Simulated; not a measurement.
**How well does each level of theory give the electronic dielectric constant ε∞ of cubic perovskite BaTiO₃ (cubic high-temperature phase)?**

Reference value: 5.4 (measured, temperature not stated, no zero-point or thermal correction; as tabulated in Ghosez et al. (1997), arXiv:cond-mat/9706294).

Q: Which of these levels comes closest to the reference?
A) PBE
B) r²SCAN
C) PBEsol
D) LDA

A: B, r²SCAN

```tsv
level (code)	value	cell (Å³/atom)	difference (%)
LDA	6.72 ± 0.02	12.18	+24
PBE	6.71 ± 0.02	12.99	+24
PBEsol	6.73 ± 0.02	12.51	+25
r²SCAN	6.04 ± 0.02	12.74	+11.9
```

Closest of these to the reference: r²SCAN (+11.9 %). Farthest off: LDA (+24 %), PBE (+24 %), PBEsol (+25 %). Every level misses the reference by more than 10 %. All 4 levels lie above the reference.

The measured value isn't corrected to a static lattice, so vibrations enter the comparison.  A ± on a computed value is a rough bar: the spread of its extrapolation, a floor set from checks against published values, or a statistical error. LDA, PBE, PBEsol, r²SCAN: the relaxation could not lower the start's symmetry, so the cell can be a saddle point above a distorted one. Each level is taken at its own relaxed cell. Cutoffs differ between the levels. The program's density-functional and Hartree–Fock values are scalar-relativistic unless marked +SOC, with PAW data made under PBE.

Differences are worked out from the printed values.
